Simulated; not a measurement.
# SiClO (quartet): wB97M-V, B2PLYP, RPA-PBE over vertical spin and charge gaps and displaced geometries, cc-pVDZ

How well do these functionals follow the top wave-function level for SiClO (quartet) over vertical spin and charge gaps and displaced geometries?

Program: an electronic-structure code, Gaussian basis. Level of theory: cc-pVDZ, all electrons in the functionals, frozen cores in the correlation of double hybrids and RPA. These are calculated values, not measurements.

Plan: wB97M-V, B2PLYP, RPA-PBE, at charge 0, quartet; charge 0, doublet; charge 0, sextet; charge 1, triplet; charge 1, quintet; displaced geometry v1; displaced geometry v2.

31 further runs of the same task are left out: 6 for a known fault of the program, 11 that didn't finish, 14 set aside as unsound or not needed. Runs told in other sessions of the task aren't counted.

## (1) The geometry

The geometry is a PBE0/def2-TZVP stationary point (not a proven minimum).

3 atoms, charge 0, spin multiplicity 4.

Atoms are counted from 1 here; the program's logs count them from 0.

Bond lengths: Cl1–Si2 2.047 Å, Si2–O3 1.723 Å. Angles: Cl1–Si2–O3 117.5°.

No dispersion term is added; wB97M-V holds VV10 nonlocal correlation.

The geometry shown and the zero of energy belong to the point charge 0, quartet. The yardstick, UCCSDT(Q), and other wave-function levels (R restricted, U unrestricted, valence and pair active spaces) come from earlier runs.

## (2) wB97M-V, charge 0, quartet

The input, in.yaml:

```yaml
crystal:
  periodic: [false, false, false]
  atoms:
    - {symbol: Cl, position_ang: [0.000000, -0.182593, 1.317915]}
    - {symbol: Si, position_ang: [0.000000, 0.559430, -0.589798]}
    - {symbol: O, position_ang: [0.000000, -0.577421, -1.885025]}
basis:
  gaussian: {orbitals: cc-pVDZ}
magnetization: {spin_polarized: true, initial_magnetization: 3}
hamiltonian: {xc: {name: wB97M-V}}
output: {orbitals: {seedname: orbitals}}
```

Started as:

```console
$ dft run in.yaml --threads 1 --pin off --events-out ev --progress --plain --max-ram 2393MiB
```

Output, shortened:

```text
Functional definition: wB97M-V
  name "wB97M-V"
  cite "Mardirossian & Head-Gordon, J. Chem. Phys. 144, 214110 (2016) doi:10.1063/1.4952647"
  cite "Becke, J. Chem. Phys. 107, 8554 (1997) doi:10.1063/1.475007"
  cite "Vydrov & Van Voorhis, J. Chem. Phys. 133, 244103 (2010) doi:10.1063/1.3521275"
  # Of w^i u^j: cxij and so on, Table III.
[...]
  gx(w, u) = 1 - cx + cx01*u + cx10*w
  gss(w, u) = css00 + css04*u^4 + css10*w + css20*w^2 + css43*w^4*u^3
  gos(w, u) = cos00 + cos10*w + (cos20 + cos21*u)*w^2 + (cos60 + cos61*u)*w^6
[...]
      + integral(e_c_pw_mod_opposite_spin*gos(b97_w_opposite, b97_u_opposite)) + vv10(b, c)
508 factors; integrals over basis functions are off by at most 6.9e-4 eV
129 factors; integrals over basis functions are off by at most 1.5e-5 eV
[...]
mean field -22441.97114748 eV, -824.7272279555 hartree, gradient 1.5e-6 eV, S^2 3.754723; 2 other end points of the search recorded, 0 dependent functions left out
reference -22441.97117447 eV, -824.7272289474 hartree; 21, 18 occupied and 29, 32 virtual orbitals, 508 factors
Total energy: -22441.97117447 eV, -824.7272289474 hartree
```

Wall time 32 s (1 thread of Arm Neoverse V1, shared host).

From the report: ⟨S²⟩ of the determinant 3.755 (pure quartet: 3.75).

## (3) wB97M-V, charge 0, doublet

in.yaml: that of step 2 with these lines changed.

```diff
@@ -8,3 +8,3 @@
   gaussian: {orbitals: cc-pVDZ}
-magnetization: {spin_polarized: true, initial_magnetization: 3}
+magnetization: {spin_polarized: true, initial_magnetization: 1}
 hamiltonian: {xc: {name: wB97M-V}}
```

The command is unchanged.

Output, shortened:

```text
Functional definition: wB97M-V
  name "wB97M-V"
  cite "Mardirossian & Head-Gordon, J. Chem. Phys. 144, 214110 (2016) doi:10.1063/1.4952647"
  cite "Becke, J. Chem. Phys. 107, 8554 (1997) doi:10.1063/1.475007"
  cite "Vydrov & Van Voorhis, J. Chem. Phys. 133, 244103 (2010) doi:10.1063/1.3521275"
  # Of w^i u^j: cxij and so on, Table III.
[...]
  gx(w, u) = 1 - cx + cx01*u + cx10*w
  gss(w, u) = css00 + css04*u^4 + css10*w + css20*w^2 + css43*w^4*u^3
  gos(w, u) = cos00 + cos10*w + (cos20 + cos21*u)*w^2 + (cos60 + cos61*u)*w^6
[...]
      + integral(e_c_pw_mod_opposite_spin*gos(b97_w_opposite, b97_u_opposite)) + vv10(b, c)
508 factors; integrals over basis functions are off by at most 6.9e-4 eV
129 factors; integrals over basis functions are off by at most 1.5e-5 eV
[...]
mean field -22445.32426345 eV, -824.8504526945 hartree, gradient 2.8e-5 eV, S^2 0.762546; 3 other end points of the search recorded, 0 dependent functions left out
reference -22445.32429126 eV, -824.8504537166 hartree; 20, 19 occupied and 30, 31 virtual orbitals, 508 factors
Total energy: -22445.32429126 eV, -824.8504537166 hartree
```

Run time: 14 s. Hardware: 1 thread of Arm Neoverse V1, shared host.

From the report: ⟨S²⟩ of the determinant 0.763 (pure doublet: 0.75).

From charge 0, quartet: -323.5 kJ/mol.

## (4) wB97M-V, charge 0, sextet

in.yaml: that of step 3 with these lines changed.

```diff
@@ -8,4 +8,4 @@
   gaussian: {orbitals: cc-pVDZ}
-magnetization: {spin_polarized: true, initial_magnetization: 1}
+magnetization: {spin_polarized: true, initial_magnetization: 5}
 hamiltonian: {xc: {name: wB97M-V}}
-output: {orbitals: {seedname: orbitals}}
+output: {forces: true, orbitals: {seedname: orbitals}}
```

Launched as before.

Output, shortened:

```text
Functional definition: wB97M-V
  name "wB97M-V"
  cite "Mardirossian & Head-Gordon, J. Chem. Phys. 144, 214110 (2016) doi:10.1063/1.4952647"
  cite "Becke, J. Chem. Phys. 107, 8554 (1997) doi:10.1063/1.475007"
  cite "Vydrov & Van Voorhis, J. Chem. Phys. 133, 244103 (2010) doi:10.1063/1.3521275"
  # Of w^i u^j: cxij and so on, Table III.
[...]
  gx(w, u) = 1 - cx + cx01*u + cx10*w
  gss(w, u) = css00 + css04*u^4 + css10*w + css20*w^2 + css43*w^4*u^3
  gos(w, u) = cos00 + cos10*w + (cos20 + cos21*u)*w^2 + (cos60 + cos61*u)*w^6
[...]
      + integral(e_c_pw_mod_opposite_spin*gos(b97_w_opposite, b97_u_opposite)) + vv10(b, c)
508 factors; integrals over basis functions are off by at most 6.9e-4 eV
129 factors; integrals over basis functions are off by at most 1.5e-5 eV
[...]
mean field -22434.06156171 eV, -824.4365560397 hartree, gradient 1.4e-5 eV, S^2 8.757071; 5 other end points of the search recorded, 0 dependent functions left out
[...]
reference -22434.06158932 eV, -824.4365570545 hartree; 22, 17 occupied and 28, 33 virtual orbitals, 508 factors
Total energy: -22434.06158932 eV, -824.4365570545 hartree
Atom 0 at     0.000000    -0.182593     1.317915 Å, force     0.000000    -0.142529     2.924873 eV/Å
Atom 1 at     0.000000     0.559430    -0.589798 Å, force    -0.000000     4.550391     3.766942 eV/Å
Atom 2 at     0.000000    -0.577421    -1.885025 Å, force     0.000000    -4.407861    -6.691815 eV/Å
Dipole moment:    -0.000000    -0.061635    -0.364133 e Å
```

Wall time 21 s (1 thread of Arm Neoverse V1, shared host).

From the report: ⟨S²⟩ of the determinant 8.757 (pure sextet: 8.75).

From charge 0, quartet: +763.2 kJ/mol.

## (5) wB97M-V, charge 1, triplet

in.yaml: that of step 4 with these lines changed.

```diff
@@ -8,3 +8,4 @@
   gaussian: {orbitals: cc-pVDZ}
-magnetization: {spin_polarized: true, initial_magnetization: 5}
+total_charge: 1
+magnetization: {spin_polarized: true, initial_magnetization: 2}
 hamiltonian: {xc: {name: wB97M-V}}
```

Same command.

Output, shortened:

```text
Functional definition: wB97M-V
  name "wB97M-V"
  cite "Mardirossian & Head-Gordon, J. Chem. Phys. 144, 214110 (2016) doi:10.1063/1.4952647"
  cite "Becke, J. Chem. Phys. 107, 8554 (1997) doi:10.1063/1.475007"
  cite "Vydrov & Van Voorhis, J. Chem. Phys. 133, 244103 (2010) doi:10.1063/1.3521275"
  # Of w^i u^j: cxij and so on, Table III.
[...]
  gx(w, u) = 1 - cx + cx01*u + cx10*w
  gss(w, u) = css00 + css04*u^4 + css10*w + css20*w^2 + css43*w^4*u^3
  gos(w, u) = cos00 + cos10*w + (cos20 + cos21*u)*w^2 + (cos60 + cos61*u)*w^6
[...]
      + integral(e_c_pw_mod_opposite_spin*gos(b97_w_opposite, b97_u_opposite)) + vv10(b, c)
508 factors; integrals over basis functions are off by at most 6.9e-4 eV
129 factors; integrals over basis functions are off by at most 1.5e-5 eV
[...]
mean field -22434.89169094 eV, -824.4670627265 hartree, gradient 6.3e-6 eV, S^2 2.008311; 1 other end points of the search recorded, 0 dependent functions left out
[...]
reference -22434.89171877 eV, -824.4670637490 hartree; 20, 18 occupied and 30, 32 virtual orbitals, 508 factors
Total energy: -22434.89171877 eV, -824.4670637490 hartree
Atom 0 at     0.000000    -0.182593     1.317915 Å, force     0.000000     0.345519    -1.250485 eV/Å
Atom 1 at     0.000000     0.559430    -0.589798 Å, force    -0.000000    -0.741819     0.562585 eV/Å
Atom 2 at     0.000000    -0.577421    -1.885025 Å, force    -0.000000     0.396300     0.687899 eV/Å
Dipole moment:    -0.000000     0.545706    -0.272713 e Å
```

Run time: 18 s. Hardware: 1 thread of Arm Neoverse V1, shared host.

From the report: ⟨S²⟩ of the determinant 2.008 (pure triplet: 2.00).

From charge 0, quartet: +683.1 kJ/mol.

## (6) wB97M-V, charge 1, quintet

in.yaml: that of step 5 with these lines changed.

```diff
@@ -9,4 +9,4 @@
 total_charge: 1
-magnetization: {spin_polarized: true, initial_magnetization: 2}
+magnetization: {spin_polarized: true, initial_magnetization: 4}
 hamiltonian: {xc: {name: wB97M-V}}
-output: {forces: true, orbitals: {seedname: orbitals}}
+output: {orbitals: {seedname: orbitals}}
```

Same command.

Output, shortened:

```text
Functional definition: wB97M-V
  name "wB97M-V"
  cite "Mardirossian & Head-Gordon, J. Chem. Phys. 144, 214110 (2016) doi:10.1063/1.4952647"
  cite "Becke, J. Chem. Phys. 107, 8554 (1997) doi:10.1063/1.475007"
  cite "Vydrov & Van Voorhis, J. Chem. Phys. 133, 244103 (2010) doi:10.1063/1.3521275"
  # Of w^i u^j: cxij and so on, Table III.
[...]
  gx(w, u) = 1 - cx + cx01*u + cx10*w
  gss(w, u) = css00 + css04*u^4 + css10*w + css20*w^2 + css43*w^4*u^3
  gos(w, u) = cos00 + cos10*w + (cos20 + cos21*u)*w^2 + (cos60 + cos61*u)*w^6
[...]
      + integral(e_c_pw_mod_opposite_spin*gos(b97_w_opposite, b97_u_opposite)) + vv10(b, c)
508 factors; integrals over basis functions are off by at most 6.9e-4 eV
129 factors; integrals over basis functions are off by at most 1.5e-5 eV
[...]
mean field -22429.65878325 eV, -824.2747569157 hartree, gradient 6.0e-6 eV, S^2 6.017128; 4 other end points of the search recorded, 0 dependent functions left out
reference -22429.65881053 eV, -824.2747579182 hartree; 21, 17 occupied and 29, 33 virtual orbitals, 508 factors
Total energy: -22429.65881053 eV, -824.2747579182 hartree
```

Run time: 23 s. Hardware: 1 thread of Arm Neoverse V1, shared host.

From the report: ⟨S²⟩ of the determinant 6.017 (pure quintet: 6.00).

From charge 0, quartet: +1188.0 kJ/mol.

## (7) wB97M-V, displaced geometry v1

The input, in.yaml:

```yaml
crystal:
  periodic: [false, false, false]
  atoms:
    - {symbol: Cl, position_ang: [-0.009186, -0.185576, 1.332669]}
    - {symbol: Si, position_ang: [-0.010020, 0.540304, -0.586198]}
    - {symbol: O, position_ang: [0.037944, -0.537237, -1.924038]}
basis:
  gaussian: {orbitals: cc-pVDZ}
magnetization: {spin_polarized: true, initial_magnetization: 3}
hamiltonian: {xc: {name: wB97M-V}}
output: {forces: true, orbitals: {seedname: orbitals}}
```

Launched as before.

Output, shortened:

```text
Functional definition: wB97M-V
  name "wB97M-V"
  cite "Mardirossian & Head-Gordon, J. Chem. Phys. 144, 214110 (2016) doi:10.1063/1.4952647"
  cite "Becke, J. Chem. Phys. 107, 8554 (1997) doi:10.1063/1.475007"
  cite "Vydrov & Van Voorhis, J. Chem. Phys. 133, 244103 (2010) doi:10.1063/1.3521275"
  # Of w^i u^j: cxij and so on, Table III.
[...]
  gx(w, u) = 1 - cx + cx01*u + cx10*w
  gss(w, u) = css00 + css04*u^4 + css10*w + css20*w^2 + css43*w^4*u^3
  gos(w, u) = cos00 + cos10*w + (cos20 + cos21*u)*w^2 + (cos60 + cos61*u)*w^6
[...]
      + integral(e_c_pw_mod_opposite_spin*gos(b97_w_opposite, b97_u_opposite)) + vv10(b, c)
508 factors; integrals over basis functions are off by at most 7.1e-4 eV
129 factors; integrals over basis functions are off by at most 1.5e-5 eV
[...]
mean field -22441.96323517 eV, -824.7269371836 hartree, gradient 9.1e-8 eV, S^2 3.754619; 2 other end points of the search recorded, 0 dependent functions left out
[...]
reference -22441.96326220 eV, -824.7269381768 hartree; 21, 18 occupied and 29, 32 virtual orbitals, 508 factors
Total energy: -22441.96326220 eV, -824.7269381768 hartree
Atom 0 at    -0.009186    -0.185576     1.332669 Å, force     0.003024    -0.298615     0.549189 eV/Å
Atom 1 at    -0.010020     0.540304    -0.586198 Å, force    -0.040665     1.184823     0.389288 eV/Å
Atom 2 at     0.037944    -0.537237    -1.924038 Å, force     0.037641    -0.886208    -0.938477 eV/Å
Dipole moment:    -0.005518     0.186400    -0.017588 e Å
```

Wall time 35 s (1 thread of Arm Neoverse V1, shared host).

From the report: ⟨S²⟩ of the determinant 3.755 (pure quartet: 3.75).

From charge 0, quartet: +0.8 kJ/mol.

## (8) wB97M-V, displaced geometry v2

The input, in.yaml:

```yaml
crystal:
  periodic: [false, false, false]
  atoms:
    - {symbol: Cl, position_ang: [0.075971, -0.180712, 1.313135]}
    - {symbol: Si, position_ang: [-0.088903, 0.569685, -0.582985]}
    - {symbol: O, position_ang: [-0.012283, -0.599590, -1.886392]}
basis:
  gaussian: {orbitals: cc-pVDZ}
magnetization: {spin_polarized: true, initial_magnetization: 3}
hamiltonian: {xc: {name: wB97M-V}}
output: {forces: true, orbitals: {seedname: orbitals}}
```

Same command.

Output, shortened:

```text
Functional definition: wB97M-V
  name "wB97M-V"
  cite "Mardirossian & Head-Gordon, J. Chem. Phys. 144, 214110 (2016) doi:10.1063/1.4952647"
  cite "Becke, J. Chem. Phys. 107, 8554 (1997) doi:10.1063/1.475007"
  cite "Vydrov & Van Voorhis, J. Chem. Phys. 133, 244103 (2010) doi:10.1063/1.3521275"
  # Of w^i u^j: cxij and so on, Table III.
[...]
  gx(w, u) = 1 - cx + cx01*u + cx10*w
  gss(w, u) = css00 + css04*u^4 + css10*w + css20*w^2 + css43*w^4*u^3
  gos(w, u) = cos00 + cos10*w + (cos20 + cos21*u)*w^2 + (cos60 + cos61*u)*w^6
[...]
      + integral(e_c_pw_mod_opposite_spin*gos(b97_w_opposite, b97_u_opposite)) + vv10(b, c)
508 factors; integrals over basis functions are off by at most 6.9e-4 eV
129 factors; integrals over basis functions are off by at most 1.5e-5 eV
[...]
mean field -22441.99356276 eV, -824.7280517019 hartree, gradient 5.5e-8 eV, S^2 3.755169; 2 other end points of the search recorded, 0 dependent functions left out
[...]
reference -22441.99358975 eV, -824.7280526938 hartree; 21, 18 occupied and 29, 32 virtual orbitals, 508 factors
Total energy: -22441.99358975 eV, -824.7280526938 hartree
Atom 0 at     0.075971    -0.180712     1.313135 Å, force     0.055869    -0.241201     0.677335 eV/Å
Atom 1 at    -0.088903     0.569685    -0.582985 Å, force    -0.072871     0.528800    -0.313193 eV/Å
Atom 2 at    -0.012283    -0.599590    -1.886392 Å, force     0.017002    -0.287599    -0.364143 eV/Å
Dipole moment:    -0.025014     0.219608    -0.006097 e Å
```

Wall time 37 s (1 thread of Arm Neoverse V1, shared host).

From the report: ⟨S²⟩ of the determinant 3.755 (pure quartet: 3.75).

From charge 0, quartet: -2.2 kJ/mol.

## (9) B2PLYP, charge 0, quartet

The input, in.yaml:

```yaml
crystal:
  periodic: [false, false, false]
  atoms:
    - {symbol: Cl, position_ang: [0.000000, -0.182593, 1.317915]}
    - {symbol: Si, position_ang: [0.000000, 0.559430, -0.589798]}
    - {symbol: O, position_ang: [0.000000, -0.577421, -1.885025]}
basis:
  gaussian: {orbitals: cc-pVDZ}
magnetization: {spin_polarized: true, initial_magnetization: 3}
hamiltonian: {xc: {name: B2PLYP}}
correlation: {electrons: outside_noble_gas}
```

The command is unchanged.

Output, shortened:

```text
Functional definition: B2PLYP
  name "B2PLYP"
  cite "Grimme, J. Chem. Phys. 124, 034108 (2006) doi:10.1063/1.2148954"
  cite "Becke, Phys. Rev. A 38, 3098 (1988) doi:10.1103/PhysRevA.38.3098"
  cite "Lee, Yang & Parr, Phys. Rev. B 37, 785 (1988) doi:10.1103/PhysRevB.37.785"
[...]
508 factors; integrals over basis functions are off by at most 6.9e-4 eV
[...]
mean field -22431.71702774 eV, -824.3503960056 hartree, gradient 1.3e-6 eV, S^2 3.759009; 5 other end points of the search recorded, 0 dependent functions left out
11 core orbitals not correlated: weight in the atoms' cores, before any rotation towards them, 1.000 or more for the frozen orbitals, at most 0.000 for the correlated occupied ones
reference -22431.71714603 eV, -824.3504003528 hartree; 10, 7 occupied and 29, 32 virtual orbitals, 508 factors
second order -10.97517430 eV of doubles, -0.00000000 eV of singles
Total energy: -22434.68044309 eV, -824.4592995112 hartree
```

Wall time 9.5 s (1 thread of Arm Neoverse V1, shared host).

From the report: ⟨S²⟩ of the determinant 3.759 (pure quartet: 3.75).

## (10) B2PLYP, charge 0, doublet

in.yaml: that of step 9 with these lines changed.

```diff
@@ -8,3 +8,3 @@
   gaussian: {orbitals: cc-pVDZ}
-magnetization: {spin_polarized: true, initial_magnetization: 3}
+magnetization: {spin_polarized: true, initial_magnetization: 1}
 hamiltonian: {xc: {name: B2PLYP}}
```

Same command.

Output, shortened:

```text
Functional definition: B2PLYP
  name "B2PLYP"
  cite "Grimme, J. Chem. Phys. 124, 034108 (2006) doi:10.1063/1.2148954"
  cite "Becke, Phys. Rev. A 38, 3098 (1988) doi:10.1103/PhysRevA.38.3098"
  cite "Lee, Yang & Parr, Phys. Rev. B 37, 785 (1988) doi:10.1103/PhysRevB.37.785"
[...]
508 factors; integrals over basis functions are off by at most 6.9e-4 eV
[...]
mean field -22434.29337285 eV, -824.4450749420 hartree, gradient 3.9e-6 eV, S^2 0.777888; 6 other end points of the search recorded, 0 dependent functions left out
11 core orbitals not correlated: weight in the atoms' cores, before any rotation towards them, 1.000 or more for the frozen orbitals, at most 0.000 for the correlated occupied ones
reference -22434.29348728 eV, -824.4450791471 hartree; 9, 8 occupied and 30, 31 virtual orbitals, 508 factors
second order -13.04536726 eV of doubles, -0.00000000 eV of singles
Total energy: -22437.81573644 eV, -824.5745194163 hartree
```

Run time: 8.5 s. Hardware: 1 thread of Arm Neoverse V1, shared host.

From the report: ⟨S²⟩ of the determinant 0.778 (pure doublet: 0.75).

From charge 0, quartet: -302.5 kJ/mol.

## (11) B2PLYP, charge 0, sextet

in.yaml: that of step 10 with these lines changed.

```diff
@@ -8,3 +8,3 @@
   gaussian: {orbitals: cc-pVDZ}
-magnetization: {spin_polarized: true, initial_magnetization: 1}
+magnetization: {spin_polarized: true, initial_magnetization: 5}
 hamiltonian: {xc: {name: B2PLYP}}
```

Launched as before.

Output, shortened:

```text
Functional definition: B2PLYP
  name "B2PLYP"
  cite "Grimme, J. Chem. Phys. 124, 034108 (2006) doi:10.1063/1.2148954"
  cite "Becke, Phys. Rev. A 38, 3098 (1988) doi:10.1103/PhysRevA.38.3098"
  cite "Lee, Yang & Parr, Phys. Rev. B 37, 785 (1988) doi:10.1103/PhysRevB.37.785"
[...]
508 factors; integrals over basis functions are off by at most 6.9e-4 eV
[...]
mean field -22424.21269451 eV, -824.0746168458 hartree, gradient 4.9e-6 eV, S^2 8.760494; 8 other end points of the search recorded, 0 dependent functions left out
11 core orbitals not correlated: weight in the atoms' cores, before any rotation towards them, 1.000 or more for the frozen orbitals, at most 0.000 for the correlated occupied ones
reference -22424.21281822 eV, -824.0746213921 hartree; 11, 6 occupied and 28, 33 virtual orbitals, 508 factors
second order -10.05474976 eV of doubles, -0.00000000 eV of singles
Total energy: -22426.92760065 eV, -824.1743878064 hartree
```

It took 8 s on 1 thread of Arm Neoverse V1, shared host.

From the report: ⟨S²⟩ of the determinant 8.760 (pure sextet: 8.75).

From charge 0, quartet: +748.0 kJ/mol.

## (12) B2PLYP, charge 1, triplet

in.yaml: that of step 11 with these lines changed.

```diff
@@ -8,3 +8,4 @@
   gaussian: {orbitals: cc-pVDZ}
-magnetization: {spin_polarized: true, initial_magnetization: 5}
+total_charge: 1
+magnetization: {spin_polarized: true, initial_magnetization: 2}
 hamiltonian: {xc: {name: B2PLYP}}
```

Same command.

Output, shortened:

```text
Functional definition: B2PLYP
  name "B2PLYP"
  cite "Grimme, J. Chem. Phys. 124, 034108 (2006) doi:10.1063/1.2148954"
  cite "Becke, Phys. Rev. A 38, 3098 (1988) doi:10.1103/PhysRevA.38.3098"
  cite "Lee, Yang & Parr, Phys. Rev. B 37, 785 (1988) doi:10.1103/PhysRevB.37.785"
[...]
508 factors; integrals over basis functions are off by at most 6.9e-4 eV
[...]
mean field -22424.41557302 eV, -824.0820724937 hartree, gradient 4.2e-6 eV, S^2 2.014857; 4 other end points of the search recorded, 0 dependent functions left out
11 core orbitals not correlated: weight in the atoms' cores, before any rotation towards them, 1.000 or more for the frozen orbitals, at most 0.000 for the correlated occupied ones
reference -22424.41568746 eV, -824.0820766994 hartree; 9, 7 occupied and 30, 32 virtual orbitals, 508 factors
second order -11.50248109 eV of doubles, -0.00000000 eV of singles
Total energy: -22427.52135736 eV, -824.1962079629 hartree
```

Run time: 8 s. Hardware: 1 thread of Arm Neoverse V1, shared host.

From the report: ⟨S²⟩ of the determinant 2.015 (pure triplet: 2.00).

From charge 0, quartet: +690.7 kJ/mol.

## (13) B2PLYP, charge 1, quintet

in.yaml: that of step 12 with these lines changed.

```diff
@@ -9,3 +9,3 @@
 total_charge: 1
-magnetization: {spin_polarized: true, initial_magnetization: 2}
+magnetization: {spin_polarized: true, initial_magnetization: 4}
 hamiltonian: {xc: {name: B2PLYP}}
```

Same command.

Output, shortened:

```text
Functional definition: B2PLYP
  name "B2PLYP"
  cite "Grimme, J. Chem. Phys. 124, 034108 (2006) doi:10.1063/1.2148954"
  cite "Becke, Phys. Rev. A 38, 3098 (1988) doi:10.1103/PhysRevA.38.3098"
  cite "Lee, Yang & Parr, Phys. Rev. B 37, 785 (1988) doi:10.1103/PhysRevB.37.785"
[...]
508 factors; integrals over basis functions are off by at most 6.9e-4 eV
[...]
mean field -22419.76319712 eV, -823.9111008328 hartree, gradient 5.1e-6 eV, S^2 6.018114; 7 other end points of the search recorded, 0 dependent functions left out
11 core orbitals not correlated: weight in the atoms' cores, before any rotation towards them, 1.000 or more for the frozen orbitals, at most 0.000 for the correlated occupied ones
reference -22419.76331635 eV, -823.9111052143 hartree; 10, 6 occupied and 29, 33 virtual orbitals, 508 factors
second order -10.26455745 eV of doubles, -0.00000000 eV of singles
Total energy: -22422.53474686 eV, -824.0129534071 hartree
```

Run time: 8.5 s. Hardware: 1 thread of Arm Neoverse V1, shared host.

From the report: ⟨S²⟩ of the determinant 6.018 (pure quintet: 6.00).

From charge 0, quartet: +1171.9 kJ/mol.

(Continued in part 2 of 2.)
